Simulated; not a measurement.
# BH2S (doublet): PBE, BLYP, r2SCAN, B97M-V, PBE0, B3LYP, wB97M-V, B2PLYP over vertical spin and charge gaps, def2-QZVPP, part 2 of 3

Gaussian basis; def2-QZVPP, all electrons in the functionals, frozen cores in the correlation of double hybrids and RPA. Earlier steps stand in the parts before.

### 14 B97M-V, charge 0, doublet

Contents of in.yaml:

```yaml
crystal:
  periodic: [false, false, false]
  atoms:
    - {symbol: B, position_ang: [0.000000, -0.247959, 1.248665]}
    - {symbol: S, position_ang: [0.000000, 0.102017, -0.457708]}
    - {symbol: H, position_ang: [0.000000, 0.569475, 2.112516]}
    - {symbol: H, position_ang: [0.000000, -1.155317, -0.944703]}
basis:
  gaussian: {orbitals: "def2-QZVPP.json"}
magnetization: {spin_polarized: true, initial_magnetization: 1}
hamiltonian: {xc: {name: B97M-V}}
```

Command:

```console
dft run in.yaml --threads 1 --pin off --events-out ev --progress --plain --max-ram 2393MiB
```

Standard output, cut to the lines that bear on the results:

```text
Functional definition: B97M-V
  name "B97M-V"
  cite "Mardirossian & Head-Gordon, J. Chem. Phys. 142, 074111 (2015) doi:10.1063/1.4907719"
  cite "Becke, J. Chem. Phys. 107, 8554 (1997) doi:10.1063/1.475007"
  cite "Vydrov & Van Voorhis, J. Chem. Phys. 133, 244103 (2010) doi:10.1063/1.3521275"
  # Of w^i u^j: cxij and so on, Table III.
[...]
  gx(w, u) = cx00 + cx01*u + cx02*u^2 + (cx10 + cx11*u)*w
[...]
  gos(w, u) = cos00 + cos01*u + cos03*u^3 + cos10*w + cos32*w^3*u^2
[...]
      + integral(e_c_pw_mod_opposite_spin*gos(b97_w_opposite, b97_u_opposite)) + vv10(b, c)
649 factors; their error is unknown
[...]
mean field -11541.05758585 eV, -424.1260434703 hartree, gradient 3.9e-5 eV, S^2 0.755694; 0 other end points of the search recorded, 0 dependent functions left out
reference -11541.05764564 eV, -424.1260456675 hartree; 12, 11 occupied and 175, 176 virtual orbitals, 649 factors
Total energy: -11541.05764564 eV, -424.1260456675 hartree
```

Wall time 14 s (1 thread of Arm Neoverse V2, shared host); peak memory 0.26 GiB.

From the report: ⟨S²⟩ of the determinant 0.756 (pure doublet: 0.75).

### 15 B97M-V, charge 0, quartet

in.yaml, as its differences from that of step 14:

```diff
@@ -9,3 +9,3 @@
   gaussian: {orbitals: "def2-QZVPP.json"}
-magnetization: {spin_polarized: true, initial_magnetization: 1}
+magnetization: {spin_polarized: true, initial_magnetization: 3}
 hamiltonian: {xc: {name: B97M-V}}
```

The command is unchanged.

Standard output, cut to the lines that bear on the results:

```text
Functional definition: B97M-V
  name "B97M-V"
  cite "Mardirossian & Head-Gordon, J. Chem. Phys. 142, 074111 (2015) doi:10.1063/1.4907719"
  cite "Becke, J. Chem. Phys. 107, 8554 (1997) doi:10.1063/1.475007"
  cite "Vydrov & Van Voorhis, J. Chem. Phys. 133, 244103 (2010) doi:10.1063/1.3521275"
  # Of w^i u^j: cxij and so on, Table III.
[...]
  gx(w, u) = cx00 + cx01*u + cx02*u^2 + (cx10 + cx11*u)*w
[...]
  gos(w, u) = cos00 + cos01*u + cos03*u^3 + cos10*w + cos32*w^3*u^2
[...]
      + integral(e_c_pw_mod_opposite_spin*gos(b97_w_opposite, b97_u_opposite)) + vv10(b, c)
649 factors; their error is unknown
[...]
mean field -11536.18347490 eV, -423.9469231967 hartree, gradient 5.3e-5 eV, S^2 3.762182; 10 other end points of the search recorded, 0 dependent functions left out
reference -11536.18354017 eV, -423.9469255953 hartree; 13, 10 occupied and 174, 177 virtual orbitals, 649 factors
Total energy: -11536.18354017 eV, -423.9469255953 hartree
```

It took 63 s on 1 thread of Arm Neoverse V2, shared host; peak memory 0.42 GiB.

From the report: ⟨S²⟩ of the determinant 3.762 (pure quartet: 3.75).

From charge 0, doublet: +470.3 kJ/mol.

### 16 B97M-V, charge 1, singlet

in.yaml, as its differences from that of step 15:

```diff
@@ -9,3 +9,3 @@
   gaussian: {orbitals: "def2-QZVPP.json"}
-magnetization: {spin_polarized: true, initial_magnetization: 3}
+total_charge: 1
 hamiltonian: {xc: {name: B97M-V}}
```

Launched as before.

Standard output, cut to the lines that bear on the results:

```text
Functional definition: B97M-V
  name "B97M-V"
  cite "Mardirossian & Head-Gordon, J. Chem. Phys. 142, 074111 (2015) doi:10.1063/1.4907719"
  cite "Becke, J. Chem. Phys. 107, 8554 (1997) doi:10.1063/1.475007"
  cite "Vydrov & Van Voorhis, J. Chem. Phys. 133, 244103 (2010) doi:10.1063/1.3521275"
  # Of w^i u^j: cxij and so on, Table III.
[...]
  gx(w, u) = cx00 + cx01*u + cx02*u^2 + (cx10 + cx11*u)*w
[...]
  gos(w, u) = cos00 + cos01*u + cos03*u^3 + cos10*w + cos32*w^3*u^2
[...]
      + integral(e_c_pw_mod_opposite_spin*gos(b97_w_opposite, b97_u_opposite)) + vv10(b, c)
649 factors; their error is unknown
[...]
mean field -11532.63473323 eV, -423.8165093456 hartree, gradient 1.2e-5 eV, S^2 0.000000; 0 other end points of the search recorded, 0 dependent functions left out
reference -11532.63478396 eV, -423.8165112100 hartree; 11, 11 occupied and 176, 176 virtual orbitals, 649 factors
Total energy: -11532.63478396 eV, -423.8165112100 hartree
```

Wall time 11 s (1 thread of Arm Neoverse V2, shared host).

From charge 0, doublet: +812.7 kJ/mol.

### 17 B97M-V, charge 1, triplet

in.yaml, as its differences from that of step 16:

```diff
@@ -10,2 +10,3 @@
 total_charge: 1
+magnetization: {spin_polarized: true, initial_magnetization: 2}
 hamiltonian: {xc: {name: B97M-V}}
```

Launched as before.

Standard output, cut to the lines that bear on the results:

```text
Functional definition: B97M-V
  name "B97M-V"
  cite "Mardirossian & Head-Gordon, J. Chem. Phys. 142, 074111 (2015) doi:10.1063/1.4907719"
  cite "Becke, J. Chem. Phys. 107, 8554 (1997) doi:10.1063/1.475007"
  cite "Vydrov & Van Voorhis, J. Chem. Phys. 133, 244103 (2010) doi:10.1063/1.3521275"
  # Of w^i u^j: cxij and so on, Table III.
[...]
  gx(w, u) = cx00 + cx01*u + cx02*u^2 + (cx10 + cx11*u)*w
[...]
  gos(w, u) = cos00 + cos01*u + cos03*u^3 + cos10*w + cos32*w^3*u^2
[...]
      + integral(e_c_pw_mod_opposite_spin*gos(b97_w_opposite, b97_u_opposite)) + vv10(b, c)
649 factors; their error is unknown
[...]
mean field -11529.83310763 eV, -423.7135515038 hartree, gradient 6.1e-5 eV, S^2 2.006761; 4 other end points of the search recorded, 0 dependent functions left out
reference -11529.83316728 eV, -423.7135536960 hartree; 12, 10 occupied and 175, 177 virtual orbitals, 649 factors
Total energy: -11529.83316728 eV, -423.7135536960 hartree
```

Wall time 29 s (1 thread of Arm Neoverse V2, shared host); peak memory 0.38 GiB.

From the report: ⟨S²⟩ of the determinant 2.007 (pure triplet: 2.00).

From charge 0, doublet: +1083.0 kJ/mol.

### 18 PBE0, charge 0, doublet

in.yaml, as its differences from that of step 17:

```diff
@@ -9,4 +9,4 @@
   gaussian: {orbitals: "def2-QZVPP.json"}
-total_charge: 1
-magnetization: {spin_polarized: true, initial_magnetization: 2}
-hamiltonian: {xc: {name: B97M-V}}
+magnetization: {spin_polarized: true, initial_magnetization: 1}
+hamiltonian: {xc: {name: PBE0}}
+output: {orbitals: {seedname: orbitals}}
```

The command is unchanged.

Standard output, cut to the lines that bear on the results:

```text
Functional definition: PBE0
  name "PBE0"
  cite "Adamo & Barone, J. Chem. Phys. 110, 6158 (1999) doi:10.1063/1.478522"
  cite "Perdew, Burke & Ernzerhof, Phys. Rev. Lett. 77, 3865 (1996) doi:10.1103/PhysRevLett.77.3865"
  parent pbe
[...]
697 factors; their error is unknown
[...]
mean field -11538.71762547 eV, -424.0400515123 hartree, gradient 5.6e-5 eV, S^2 0.755048; 0 other end points of the search recorded, 0 dependent functions left out
reference -11538.71765626 eV, -424.0400526440 hartree; 12, 11 occupied and 175, 176 virtual orbitals, 697 factors
Total energy: -11538.71765626 eV, -424.0400526440 hartree
```

Run time: 4.6 s. Hardware: 1 thread of Arm Neoverse V2, shared host; peak memory 0.3 GiB.

From the report: ⟨S²⟩ of the determinant 0.755 (pure doublet: 0.75).

### 19 PBE0, charge 0, quartet

in.yaml, as its differences from that of step 18:

```diff
@@ -9,3 +9,3 @@
   gaussian: {orbitals: "def2-QZVPP.json"}
-magnetization: {spin_polarized: true, initial_magnetization: 1}
+magnetization: {spin_polarized: true, initial_magnetization: 3}
 hamiltonian: {xc: {name: PBE0}}
```

The command is unchanged.

Standard output, cut to the lines that bear on the results:

```text
Functional definition: PBE0
  name "PBE0"
  cite "Adamo & Barone, J. Chem. Phys. 110, 6158 (1999) doi:10.1063/1.478522"
  cite "Perdew, Burke & Ernzerhof, Phys. Rev. Lett. 77, 3865 (1996) doi:10.1103/PhysRevLett.77.3865"
  parent pbe
[...]
697 factors; their error is unknown
[...]
mean field -11534.04272369 eV, -423.8682520406 hartree, gradient 5.0e-5 eV, S^2 3.762597; 1 other end points of the search recorded, 0 dependent functions left out
reference -11534.04275816 eV, -423.8682533073 hartree; 13, 10 occupied and 174, 177 virtual orbitals, 697 factors
Total energy: -11534.04275816 eV, -423.8682533073 hartree
```

It took 5.5 s on 1 thread of Arm Neoverse V2, shared host; peak memory 0.3 GiB.

From the report: ⟨S²⟩ of the determinant 3.763 (pure quartet: 3.75).

From charge 0, doublet: +451.1 kJ/mol.

### 20 PBE0, charge 1, singlet

in.yaml, as its differences from that of step 19:

```diff
@@ -9,3 +9,3 @@
   gaussian: {orbitals: "def2-QZVPP.json"}
-magnetization: {spin_polarized: true, initial_magnetization: 3}
+total_charge: 1
 hamiltonian: {xc: {name: PBE0}}
```

Same command.

Standard output, cut to the lines that bear on the results:

```text
Functional definition: PBE0
  name "PBE0"
  cite "Adamo & Barone, J. Chem. Phys. 110, 6158 (1999) doi:10.1063/1.478522"
  cite "Perdew, Burke & Ernzerhof, Phys. Rev. Lett. 77, 3865 (1996) doi:10.1103/PhysRevLett.77.3865"
  parent pbe
[...]
697 factors; their error is unknown
[...]
mean field -11530.16567853 eV, -423.7257732590 hartree, gradient 2.3e-5 eV, S^2 0.000000; 0 other end points of the search recorded, 0 dependent functions left out
reference -11530.16570521 eV, -423.7257742396 hartree; 11, 11 occupied and 176, 176 virtual orbitals, 697 factors
Total energy: -11530.16570521 eV, -423.7257742396 hartree
```

Run time: 2.7 s. Hardware: 1 thread of Arm Neoverse V2, shared host; peak memory 0.26 GiB.

From charge 0, doublet: +825.1 kJ/mol.

### 21 PBE0, charge 1, triplet

in.yaml, as its differences from that of step 20:

```diff
@@ -10,2 +10,3 @@
 total_charge: 1
+magnetization: {spin_polarized: true, initial_magnetization: 2}
 hamiltonian: {xc: {name: PBE0}}
```

Launched as before.

Standard output, cut to the lines that bear on the results:

```text
Functional definition: PBE0
  name "PBE0"
  cite "Adamo & Barone, J. Chem. Phys. 110, 6158 (1999) doi:10.1063/1.478522"
  cite "Perdew, Burke & Ernzerhof, Phys. Rev. Lett. 77, 3865 (1996) doi:10.1103/PhysRevLett.77.3865"
  parent pbe
[...]
697 factors; their error is unknown
[...]
mean field -11527.58637100 eV, -423.6309854556 hartree, gradient 2.9e-5 eV, S^2 2.007060; 1 other end points of the search recorded, 0 dependent functions left out
reference -11527.58640203 eV, -423.6309865960 hartree; 12, 10 occupied and 175, 177 virtual orbitals, 697 factors
Total energy: -11527.58640203 eV, -423.6309865960 hartree
```

Run time: 5.5 s. Hardware: 1 thread of Arm Neoverse V2, shared host; peak memory 0.3 GiB.

From the report: ⟨S²⟩ of the determinant 2.007 (pure triplet: 2.00).

From charge 0, doublet: +1074.0 kJ/mol.

### 22 B3LYP, charge 0, doublet

in.yaml, as its differences from that of step 21:

```diff
@@ -9,5 +9,3 @@
   gaussian: {orbitals: "def2-QZVPP.json"}
-total_charge: 1
-magnetization: {spin_polarized: true, initial_magnetization: 2}
-hamiltonian: {xc: {name: PBE0}}
-output: {orbitals: {seedname: orbitals}}
+magnetization: {spin_polarized: true, initial_magnetization: 1}
+hamiltonian: {xc: {name: B3LYP}}
```

Launched as before.

Standard output, cut to the lines that bear on the results:

```text
Functional definition: B3LYP
  name "B3LYP"
  cite "Stephens, Devlin, Chabalowski & Frisch, J. Phys. Chem. 98, 11623 (1994) doi:10.1021/j100096a001"
  cite "Becke, Phys. Rev. A 38, 3098 (1988) doi:10.1103/PhysRevA.38.3098"
  cite "Lee, Yang & Parr, Phys. Rev. B 37, 785 (1988) doi:10.1103/PhysRevB.37.785"
  cite "Vosko, Wilk & Nusair, Can. J. Phys. 58, 1200 (1980) doi:10.1139/p80-159"
[...]
672 factors; their error is unknown
[...]
mean field -11544.24820841 eV, -424.2432966865 hartree, gradient 3.4e-5 eV, S^2 0.753495; 0 other end points of the search recorded, 0 dependent functions left out
reference -11544.24842445 eV, -424.2433046258 hartree; 12, 11 occupied and 175, 176 virtual orbitals, 672 factors
Total energy: -11544.24842445 eV, -424.2433046258 hartree
```

It took 4.8 s on 1 thread of Arm Neoverse V2, shared host; peak memory 0.3 GiB.

From the report: ⟨S²⟩ of the determinant 0.753 (pure doublet: 0.75).

### 23 B3LYP, charge 0, quartet

in.yaml, as its differences from that of step 22:

```diff
@@ -9,3 +9,3 @@
   gaussian: {orbitals: "def2-QZVPP.json"}
-magnetization: {spin_polarized: true, initial_magnetization: 1}
+magnetization: {spin_polarized: true, initial_magnetization: 3}
 hamiltonian: {xc: {name: B3LYP}}
```

The command is unchanged.

Standard output, cut to the lines that bear on the results:

```text
Functional definition: B3LYP
  name "B3LYP"
  cite "Stephens, Devlin, Chabalowski & Frisch, J. Phys. Chem. 98, 11623 (1994) doi:10.1021/j100096a001"
  cite "Becke, Phys. Rev. A 38, 3098 (1988) doi:10.1103/PhysRevA.38.3098"
  cite "Lee, Yang & Parr, Phys. Rev. B 37, 785 (1988) doi:10.1103/PhysRevB.37.785"
  cite "Vosko, Wilk & Nusair, Can. J. Phys. 58, 1200 (1980) doi:10.1139/p80-159"
[...]
672 factors; their error is unknown
[...]
mean field -11539.39248491 eV, -424.0648521391 hartree, gradient 2.0e-5 eV, S^2 3.759151; 1 other end points of the search recorded, 0 dependent functions left out
reference -11539.39270550 eV, -424.0648602457 hartree; 13, 10 occupied and 174, 177 virtual orbitals, 672 factors
Total energy: -11539.39270550 eV, -424.0648602457 hartree
```

Wall time 6 s (1 thread of Arm Neoverse V2, shared host); peak memory 0.3 GiB.

From the report: ⟨S²⟩ of the determinant 3.759 (pure quartet: 3.75).

From charge 0, doublet: +468.5 kJ/mol.

### 24 B3LYP, charge 1, singlet

in.yaml, as its differences from that of step 23:

```diff
@@ -9,3 +9,3 @@
   gaussian: {orbitals: "def2-QZVPP.json"}
-magnetization: {spin_polarized: true, initial_magnetization: 3}
+total_charge: 1
 hamiltonian: {xc: {name: B3LYP}}
```

The command is unchanged.

Standard output, cut to the lines that bear on the results:

```text
Functional definition: B3LYP
  name "B3LYP"
  cite "Stephens, Devlin, Chabalowski & Frisch, J. Phys. Chem. 98, 11623 (1994) doi:10.1021/j100096a001"
  cite "Becke, Phys. Rev. A 38, 3098 (1988) doi:10.1103/PhysRevA.38.3098"
  cite "Lee, Yang & Parr, Phys. Rev. B 37, 785 (1988) doi:10.1103/PhysRevB.37.785"
  cite "Vosko, Wilk & Nusair, Can. J. Phys. 58, 1200 (1980) doi:10.1139/p80-159"
[...]
672 factors; their error is unknown
[...]
mean field -11535.74388031 eV, -423.9307683932 hartree, gradient 8.7e-5 eV, S^2 0.000000; 0 other end points of the search recorded, 0 dependent functions left out
reference -11535.74408293 eV, -423.9307758394 hartree; 11, 11 occupied and 176, 176 virtual orbitals, 672 factors
Total energy: -11535.74408293 eV, -423.9307758394 hartree
```

Wall time 3 s (1 thread of Arm Neoverse V2, shared host); peak memory 0.25 GiB.

From charge 0, doublet: +820.5 kJ/mol.

### 25 B3LYP, charge 1, triplet

in.yaml, as its differences from that of step 24:

```diff
@@ -10,2 +10,3 @@
 total_charge: 1
+magnetization: {spin_polarized: true, initial_magnetization: 2}
 hamiltonian: {xc: {name: B3LYP}}
```

The command is unchanged.

Standard output, cut to the lines that bear on the results:

```text
Functional definition: B3LYP
  name "B3LYP"
  cite "Stephens, Devlin, Chabalowski & Frisch, J. Phys. Chem. 98, 11623 (1994) doi:10.1021/j100096a001"
  cite "Becke, Phys. Rev. A 38, 3098 (1988) doi:10.1103/PhysRevA.38.3098"
  cite "Lee, Yang & Parr, Phys. Rev. B 37, 785 (1988) doi:10.1103/PhysRevB.37.785"
  cite "Vosko, Wilk & Nusair, Can. J. Phys. 58, 1200 (1980) doi:10.1139/p80-159"
[...]
672 factors; their error is unknown
[...]
mean field -11533.06792835 eV, -423.8324289725 hartree, gradient 5.6e-5 eV, S^2 2.005265; 1 other end points of the search recorded, 0 dependent functions left out
reference -11533.06814124 eV, -423.8324367962 hartree; 12, 10 occupied and 175, 177 virtual orbitals, 672 factors
Total energy: -11533.06814124 eV, -423.8324367962 hartree
```

Wall time 6 s (1 thread of Arm Neoverse V2, shared host); peak memory 0.3 GiB.

From the report: ⟨S²⟩ of the determinant 2.005 (pure triplet: 2.00).

From charge 0, doublet: +1078.7 kJ/mol.

(Part 2 of 3 ends here.)
